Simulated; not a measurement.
# SiC (quintet): one geometry, many settings

Aim: run SiC (quintet) at one geometry under a spread of methods and options, and see what each costs and gives.

Computed with an electronic-structure code, Gaussian basis. Level: the settings change from run to run.

20 further runs of the same task are left out: 9 that didn't finish, 11 set aside as unsound or not needed.

### Step 1. The system

The geometry is a PBE0/def2-TZVP stationary point (not a proven minimum) of the parent state, kept for this charge and spin.

2 atoms, charge 0, spin multiplicity 5.

Atoms are counted from 1 here; the program's logs count them from 0.

Bond lengths: Si1–C2 1.710 Å.

As a file:

```xyz
2
CSi
Si    0.0000    0.0000    0.0000
C     0.0000    0.0000    1.7100
```

### Step 2. CCSD(T)/def2-mTZVP

File in.yaml:

```yaml
crystal:
  periodic: [false, false, false]
  atoms:
    - {symbol: Si, position_ang: [0.000000, 0.000000, 0.000000]}
    - {symbol: C, position_ang: [0.000000, 0.000000, 1.709998]}
basis:
  gaussian: {orbitals: def2-mTZVP}
magnetization: {spin_polarized: false, initial_magnetization: 4}
hamiltonian: {xc: {name: PBE0}}
correlation: {method: ccsd_t, electrons: valence}
```

Launch:

```
dft run in.yaml --threads 1 --pin off --events-out ev --progress --plain --max-ram 2393MiB
```

The program printed, cut to the lines that bear on the results:

```text
Functional definition: PBE0
  name "PBE0"
  cite "Adamo & Barone, J. Chem. Phys. 110, 6158 (1999) doi:10.1063/1.478522"
  cite "Perdew, Burke & Ernzerhof, Phys. Rev. Lett. 77, 3865 (1996) doi:10.1103/PhysRevLett.77.3865"
  parent pbe
[...]
354 factors; integrals over basis functions are off by at most 1.5e-3 eV
[...]
mean field -8901.48953633 eV, -327.1237068138 hartree, gradient 3.4e-6 eV, S^2 6.000000; 0 other end points of the search recorded, 0 dependent functions left out
[...]
6 core orbitals not correlated: weight in the atoms' cores, before any rotation towards them, 1.000 or more for the frozen orbitals, at most 0.000 for the correlated occupied ones
reference -8886.14244971 eV, -326.5597117833 hartree; 6, 2 occupied and 29, 33 virtual orbitals, 354 factors
second order -3.55861413 eV of doubles, -0.19881886 eV of singles
cycle   1  -4.14745428 eV  change   -3.9e-1 eV  update   6.3e-2
[...]
cycle  11  -4.36395888 eV  change    1.1e-6 eV  update   8.8e-6
perturbative correction -0.15892491 eV, -0.0058403826 hartree
Total energy: -8890.66533350 eV, -326.7259246968 hartree
```

Wall time 1.5 s (1 thread of Intel Xeon Platinum 8259CL at 2.50GHz, shared host).

From the report: correlation -4.5229 eV; T1 0.018; largest double amplitude 0.10. The orbitals are Kohn-Sham ones, so correlation energy and T1 don't compare with those on Hartree-Fock orbitals.

### Step 3. CASSCF(16,10)/def2-SVP

File in.yaml:

```yaml
crystal:
  periodic: [false, false, false]
  atoms:
    - {symbol: Si, position_ang: [0.000000, 0.000000, 0.000000]}
    - {symbol: C, position_ang: [0.000000, 0.000000, 1.709998]}
basis:
  gaussian: {orbitals: def2-SVP}
magnetization: {spin_polarized: false, initial_magnetization: 4}
correlation: {active_space: {window: {electrons: 16, orbitals: 10}}}
```

Same command.

The program printed:

```text
Functional definition: HF
  name "HF"
  cite "Fock, Z. Phys. 61, 126 (1930) doi:10.1007/BF01340294"
  parent pbe
  exchange = exact_x
  correlation = 0
310 factors; integrals over basis functions are off by at most 9.3e-4 eV
mean field evaluation 1: about -8881.5412 eV, gradient 7.8e0 eV
mean field evaluation 2: about -8881.5422 eV, gradient 7.8e0 eV
mean field evaluation 4: about -8882.4377 eV, gradient 2.1e0 eV
mean field evaluation 8: about -8882.7649 eV, gradient 3.2e-1 eV
mean field evaluation 16: about -8879.7354 eV, gradient 8.3e0 eV
mean field evaluation 32: about -8881.3842 eV, gradient 3.8e0 eV
mean field -8882.76828010 eV, -326.4357133372 hartree, gradient 4.8e-6 eV, S^2 6.000000; 6 other end points of the search recorded, 0 dependent functions left out
reference -8882.76828010 eV, -326.4357133372 hartree; 12, 8 occupied and 20, 24 virtual orbitals, 310 factors
state -8882.78311854 eV, -326.4362586396 hartree
Total energy: -8882.78311854 eV, -326.4362586396 hartree
```

Run time: 1.3 s. Hardware: 1 thread of Intel Xeon Platinum 8259CL at 2.50GHz, shared host.

From the report: 210 determinants; active occupations 2.00, 2.00, 2.00, 2.00, 2.00, 2.00, 1.00, 1.00, 1.00, 1.00.

### Step 4. MRCISD+Q(relaxed)(6,5)/6-31G

File in.yaml:

```yaml
crystal:
  periodic: [false, false, false]
  atoms:
    - {symbol: Si, position_ang: [0.000000, 0.000000, 0.000000]}
    - {symbol: C, position_ang: [0.000000, 0.000000, 1.709998]}
basis:
  gaussian: {orbitals: 6-31G}
magnetization: {spin_polarized: false, initial_magnetization: 4}
correlation: {method: fic_mrcisd_q_relaxed, electrons: outside_noble_gas, active_space: {window: {electrons: 6, orbitals: 5}, states: [{multiplicity: 5, weights: [1, 1]}]}}
```

Launched as before.

The program printed:

```text
Functional definition: HF
  name "HF"
  cite "Fock, Z. Phys. 61, 126 (1930) doi:10.1007/BF01340294"
  parent pbe
  exchange = exact_x
  correlation = 0
457 factors; integrals over basis functions are off by at most 7.5e-8 eV
mean field evaluation 1: about -8883.5147 eV, gradient 7.3e0 eV
mean field evaluation 2: about -8883.5979 eV, gradient 7.4e0 eV
mean field evaluation 4: about -8884.6137 eV, gradient 2.2e0 eV
mean field evaluation 8: about -8884.9239 eV, gradient 8.5e-1 eV
mean field evaluation 16: about -8884.9401 eV, gradient 2.0e-6 eV
mean field evaluation 32: about -8884.9326 eV, gradient 2.5e-2 eV
mean field -8884.94009412 eV, -326.5155260303 hartree, gradient 2.7e-6 eV, S^2 6.000000; 5 other end points of the search recorded, 0 dependent functions left out
reference -8884.94009412 eV, -326.5155260303 hartree; 12, 8 occupied and 10, 14 virtual orbitals, 457 factors
state -8884.36955094 eV, -326.4945589551 hartree
state -8881.96884253 eV, -326.4063345484 hartree
contracted CI cycle   1: correlation 0.00000000 eV, 0.0000000000 hartree, residual 9.77e0 eV
contracted CI cycle   2: correlation -2.33330493 eV, -0.0857473746 hartree, residual 2.50e0 eV
contracted CI cycle   3: correlation -2.51543069 eV, -0.0924403728 hartree, residual 9.57e-1 eV
contracted CI cycle   4: correlation -2.54315487 eV, -0.0934592176 hartree, residual 4.00e-1 eV
contracted CI cycle   5: correlation -2.54932849 eV, -0.0936860939 hartree, residual 1.49e-1 eV
contracted CI cycle   6: correlation -2.55013984 eV, -0.0937159106 hartree, residual 5.30e-2 eV
contracted CI cycle   7: correlation -2.55023064 eV, -0.0937192474 hartree, residual 2.01e-2 eV
contracted CI cycle   8: correlation -2.55024543 eV, -0.0937197911 hartree, residual 7.94e-3 eV
contracted CI cycle   9: correlation -2.55024758 eV, -0.0937198700 hartree, residual 3.32e-3 eV
contracted CI cycle  10: correlation -2.55024788 eV, -0.0937198810 hartree, residual 1.35e-3 eV
state -8884.36955094 eV, -326.4945589551 hartree; corrected -8887.19638763 eV, -326.5984432874 hartree
contracted CI cycle   1: correlation 0.00000000 eV, 0.0000000000 hartree, residual 1.06e1 eV
contracted CI cycle   2: correlation -2.70479205 eV, -0.0993992744 hartree, residual 2.72e0 eV
contracted CI cycle   3: correlation -3.08905000 eV, -0.1135204937 hartree, residual 1.56e0 eV
contracted CI cycle   4: correlation -3.25372637 eV, -0.1195722385 hartree, residual 9.04e-1 eV
contracted CI cycle   5: correlation -3.29110280 eV, -0.1209457970 hartree, residual 3.91e-1 eV
contracted CI cycle   6: correlation -3.29858380 eV, -0.1212207187 hartree, residual 2.04e-1 eV
contracted CI cycle   7: correlation -3.30029084 eV, -0.1212834515 hartree, residual 7.37e-2 eV
contracted CI cycle   8: correlation -3.30048085 eV, -0.1212904340 hartree, residual 2.32e-2 eV
contracted CI cycle   9: correlation -3.30049949 eV, -0.1212911190 hartree, residual 8.11e-3 eV
contracted CI cycle  10: correlation -3.30050189 eV, -0.1212912074 hartree, residual 3.03e-3 eV
contracted CI cycle  11: correlation -3.30050226 eV, -0.1212912210 hartree, residual 1.35e-3 eV
contracted CI cycle  12: correlation -3.30050233 eV, -0.1212912235 hartree, residual 5.22e-4 eV
contracted CI cycle  13: correlation -3.30050234 eV, -0.1212912238 hartree, residual 1.56e-4 eV
contracted CI cycle  14: correlation -3.30050234 eV, -0.1212912239 hartree, residual 4.16e-5 eV
state -8881.96884253 eV, -326.4063345484 hartree; corrected -8886.63849883 eV, -326.5779412522 hartree
state -8884.88995008 eV, -326.5136832707 hartree
state -8881.44576524 eV, -326.3871118125 hartree
contracted CI cycle   1: correlation 0.00000000 eV, 0.0000000000 hartree, residual 9.10e0 eV
contracted CI cycle   2: correlation -1.87340439 eV, -0.0688463416 hartree, residual 2.10e0 eV
contracted CI cycle   3: correlation -2.01717904 eV, -0.0741299624 hartree, residual 1.12e0 eV
contracted CI cycle   4: correlation -2.06040083 eV, -0.0757183340 hartree, residual 4.33e-1 eV
contracted CI cycle   5: correlation -2.06866426 eV, -0.0760220093 hartree, residual 1.86e-1 eV
contracted CI cycle   6: correlation -2.06983598 eV, -0.0760650692 hartree, residual 6.08e-2 eV
contracted CI cycle   7: correlation -2.06995350 eV, -0.0760693881 hartree, residual 2.30e-2 eV
contracted CI cycle   8: correlation -2.06997064 eV, -0.0760700179 hartree, residual 9.12e-3 eV
contracted CI cycle   9: correlation -2.06997306 eV, -0.0760701067 hartree, residual 4.40e-3 eV
contracted CI cycle  10: correlation -2.06997372 eV, -0.0760701310 hartree, residual 1.99e-3 eV
contracted CI cycle  11: correlation -2.06997384 eV, -0.0760701355 hartree, residual 6.35e-4 eV
state -8884.88995008 eV, -326.5136832707 hartree; corrected -8887.12326214 eV, -326.5957559753 hartree
contracted CI cycle   1: correlation 0.00000000 eV, 0.0000000000 hartree, residual 9.73e0 eV
contracted CI cycle   2: correlation -2.11026395 eV, -0.0775507699 hartree, residual 2.47e0 eV
contracted CI cycle   3: correlation -2.35644958 eV, -0.0865979247 hartree, residual 1.19e0 eV
contracted CI cycle   4: correlation -2.42097270 eV, -0.0889691056 hartree, residual 6.75e-1 eV
contracted CI cycle   5: correlation -2.44023163 eV, -0.0896768584 hartree, residual 4.67e-1 eV
contracted CI cycle   6: correlation -2.45117229 eV, -0.0900789202 hartree, residual 2.76e-1 eV
contracted CI cycle   7: correlation -2.45566950 eV, -0.0902441896 hartree, residual 1.89e-1 eV
contracted CI cycle   8: correlation -2.45849234 eV, -0.0903479270 hartree, residual 1.50e-1 eV
contracted CI cycle   9: correlation -2.45950980 eV, -0.0903853180 hartree, residual 8.55e-2 eV
contracted CI cycle  10: correlation -2.45990896 eV, -0.0903999867 hartree, residual 7.13e-2 eV
contracted CI cycle  11: correlation -2.46045301 eV, -0.0904199804 hartree, residual 1.08e-1 eV
contracted CI cycle  12: correlation -2.45772730 eV, -0.0903198124 hartree, residual 2.91e-1 eV
contracted CI cycle  13: correlation -2.45912649 eV, -0.0903712316 hartree, residual 5.51e-2 eV
contracted CI cycle  14: correlation -2.45922656 eV, -0.0903749091 hartree, residual 2.27e-2 eV
contracted CI cycle  15: correlation -2.45924484 eV, -0.0903755811 hartree, residual 7.92e-3 eV
contracted CI cycle  16: correlation -2.45924706 eV, -0.0903756625 hartree, residual 4.16e-3 eV
contracted CI cycle  17: correlation -2.45924781 eV, -0.0903756902 hartree, residual 2.46e-3 eV
contracted CI cycle  18: correlation -2.45924806 eV, -0.0903756991 hartree, residual 1.12e-3 eV
contracted CI cycle  19: correlation -2.45924810 eV, -0.0903757009 hartree, residual 4.56e-4 eV
contracted CI cycle  20: correlation -2.45924812 eV, -0.0903757014 hartree, residual 4.65e-4 eV
contracted CI cycle  21: correlation -2.45924819 eV, -0.0903757041 hartree, residual 1.99e-3 eV
contracted CI cycle  22: correlation -2.45924806 eV, -0.0903756991 hartree, residual 9.91e-4 eV
contracted CI cycle  23: correlation -2.45924808 eV, -0.0903757000 hartree, residual 3.16e-4 eV
contracted CI cycle  24: correlation -2.45924808 eV, -0.0903757002 hartree, residual 1.98e-4 eV
contracted CI cycle  25: correlation -2.45924809 eV, -0.0903757002 hartree, residual 1.16e-4 eV
state -8881.44576524 eV, -326.3871118125 hartree; corrected -8884.26303105 eV, -326.4906444212 hartree
state -8884.36955094 eV, -326.4945589551 hartree; corrected -8887.19638763 eV, -326.5984432874 hartree
state -8881.96884253 eV, -326.4063345484 hartree; corrected -8886.63849883 eV, -326.5779412522 hartree
the orbitals are reached from a further start. From the first start the search ends at -8883.16783967 eV, -326.4503968803 hartree
Total energy: -8886.91744323 eV, -326.5881922698 hartree
```

It took 2.4 s on 1 thread of Intel Xeon Platinum 8259CL at 2.50GHz, shared host.

From the report: 2 determinants; active occupations (of the averaged states) 1.50, 1.50, 1.00, 1.00, 1.00.

(Continued in part 2 of 2.)
